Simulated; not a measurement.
With r²SCAN in a plane-wave PAW code, In2O3 in the corundum structure (R-3c) relaxes to a = 5.508 Å, c = 14.562 Å. Against the elements it lies at -174 kJ/mol-atom, with no fitted shifts.

The Kohn–Sham gap is 1.80 eV (indirect). The screened hybrid HSE06 puts the gap at 2.73 eV. Gap from r²SCAN with spin–orbit coupling: 1.80 eV. Electrons at the band edge weigh 0.19 mₑ (isotropic). The hole mass is 0.70, 2.7, 16 mₑ (principal values).

The bulk modulus is 172 GPa. Bader charges are In +1.95, O -1.30 e.

Measured, for comparison: gap (eV) 3.02 [optical gap; temperature not stated; as given in Jiangang He, Cesare Franchini, Journal of Physics Condensed Matter (2017), arXiv:1706.08159] against 1.80 (1.80 with spin–orbit coupling); HSE06 2.73. The calculation is for a static lattice.

The first step of the workflow began from a Materials Project structure, measured or hypothetical; the Crystallography Open Database files this formula in space group No. 167, but the cells were not matched. It is not the phase usual at ambient conditions (space group No. 206). Symmetry was held in the r²SCAN relaxation; its stability against distortions is not shown here. The references are the lowest solids computed at this level, not always the standard phases (solids in place of the gases). Scalar-relativistic: spin–orbit coupling is off unless named, which matters more the heavier the elements.

Potentials: the later of the program's two PAW sets.
